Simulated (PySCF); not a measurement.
C₂H₆S, triplet, at the geometry of the source list (a higher spin typed on purpose: for a closed-shell molecule this is an excited state); B3LYP/6-31G* (PySCF).

Here is a job for PySCF.
```python
from pyscf import gto, scf, dft

mol = gto.M(
    atom='''
C    -0.79640000    0.53010000    0.05840000
C     0.09700000   -0.67710000   -0.14880000
S     1.71710000   -0.49070000    0.67610000
H    -1.76070000    0.36040000   -0.41580000
H    -0.34760000    1.42080000   -0.37700000
H    -0.95460000    0.70670000    1.11970000
H    -0.33710000   -1.56940000    0.30160000
H     0.27990000   -0.86670000   -1.20670000
H     2.10240000    0.58600000   -0.00740000
''',
    basis='6-31g*',
    spin=2,
    verbose=4,
)

mf = dft.UKS(mol)
mf.xc = 'b3lyp'
mf.grids.atom_grid = (99, 590)
mf.grids.prune = None
mf.kernel()
```

The log (banner, timings and long lists left out):

```
PySCF version 2.14.0

[INPUT] verbose = 4
[INPUT] num. atoms = 9
[INPUT] num. electrons = 34
[INPUT] charge = 0
[INPUT] spin (= nelec alpha-beta = 2S) = 2
[INPUT] symmetry False subgroup None
[INPUT] Mole.unit = angstrom
[INPUT] Symbol           X                Y                Z      unit          X                Y                Z       unit  Magmom
[INPUT]  1 C     -0.796400000000   0.530100000000   0.058400000000 AA   -1.504977885604   1.001743818632   0.110360005675 Bohr   0.0
[INPUT]  2 C      0.097000000000  -0.677100000000  -0.148800000000 AA    0.183303434083  -1.279533558943  -0.281191247335 Bohr   0.0
[INPUT]  3 S      1.717100000000  -0.490700000000   0.676100000000 AA    3.244848728491  -0.927288609324   1.277643832818 Bohr   0.0
[INPUT]  4 H     -1.760700000000   0.360400000000  -0.415800000000 AA   -3.327240787522   0.681057295293  -0.785748122594 Bohr   0.0
[INPUT]  5 H     -0.347600000000   1.420800000000  -0.377000000000 AA   -0.656868800899   2.684922877782  -0.712426748961 Bohr   0.0
[INPUT]  6 H     -0.954600000000   0.706700000000   1.119700000000 AA   -1.803932558510   1.335469452230   2.115926341675 Bohr   0.0
[INPUT]  7 H     -0.337100000000  -1.569400000000   0.301600000000 AA   -0.637026676591  -2.965736179892   0.569941399169 Bohr   0.0
[INPUT]  8 H      0.279900000000  -0.866700000000  -1.206700000000 AA    0.528934342266  -1.637825632161  -2.280332514513 Bohr   0.0
[INPUT]  9 H      2.102400000000   0.586000000000  -0.007400000000 AA    3.972960204286   1.107379508995  -0.013983973322 Bohr   0.0

nuclear repulsion = 107.673407902493
number of shells = 32
number of NR pGTOs = 129
number of NR cGTOs = 58
basis = 6-31g*
ecp = {}

******** <class 'pyscf.dft.uks.UKS'> ********
method = UKS
initial guess = minao
damping factor = 0
level_shift factor = 0
DIIS = <class 'pyscf.scf.diis.CDIIS'>
diis_start_cycle = 1
diis_space = 8
diis_damp = 0
SCF conv_tol = 1e-09
SCF conv_tol_grad = None
SCF max_cycles = 50
direct_scf = True
direct_scf_tol = 1e-13
number electrons alpha = 18  beta = 16
XC library pyscf.dft.libxc version 7.1.2
    S. Lehtola, C. Steigemann, M. J. T. Oliveira, and M. A. L. Marques,  SoftwareX 7, 1–5 (2018)
XC functionals = b3lyp
    P. J. Stephens, F. J. Devlin, C. F. Chabalowski, and M. J. Frisch,  J. Phys. Chem. 98, 11623 (1994)
radial grids:
    Treutler-Ahlrichs [JCP 102, 346 (1995); DOI:10.1063/1.469408] (M4) radial grids

becke partition: Becke, JCP 88, 2547 (1988); DOI:10.1063/1.454033
pruning grids: None
grids dens level: 3
symmetrized grids: False
atomic radii adjust function: <function treutler_atomic_radii_adjust>
User specified grid scheme (99, 590)
small_rho_cutoff = 0
Set gradient conv threshold to 3.16228e-05
tot grids = 525696
init E= -478.057066780495

cycle= 1 E= -477.772381348631  delta_E= 0.285  |g|= 0.252  |ddm|= 3.46

cycle= 2 E= -477.739032074165  delta_E= 0.0333  |g|= 0.355  |ddm|= 1.86

cycle= 3 E= -477.810228372892  delta_E= -0.0712  |g|= 0.0379  |ddm|= 0.975

cycle= 4 E= -477.811135745156  delta_E= -0.000907  |g|= 0.0158  |ddm|= 0.213

cycle= 5 E= -477.811314753046  delta_E= -0.000179  |g|= 0.00473  |ddm|= 0.0762

cycle= 6 E= -477.811347271858  delta_E= -3.25e-05  |g|= 0.00275  |ddm|= 0.063

cycle= 7 E= -477.811359023627  delta_E= -1.18e-05  |g|= 0.0013  |ddm|= 0.0361

cycle= 8 E= -477.811364498892  delta_E= -5.48e-06  |g|= 0.000551  |ddm|= 0.0411

cycle= 9 E= -477.811365154233  delta_E= -6.55e-07  |g|= 0.000167  |ddm|= 0.015

cycle= 10 E= -477.81136519306  delta_E= -3.88e-08  |g|= 3.5e-05  |ddm|= 0.0028

cycle= 11 E= -477.811365194922  delta_E= -1.86e-09  |g|= 1.25e-05  |ddm|= 0.00047

cycle= 12 E= -477.81136519501  delta_E= -8.74e-11  |g|= 7.61e-06  |ddm|= 0.000192

Extra cycle  E= -477.811365195028  delta_E= -1.86e-11  |g|= 8.42e-06  |ddm|= 2.94e-05
converged SCF energy = -477.811365195028  <S^2> = 2.0033012  2S+1 = 3.0022
```
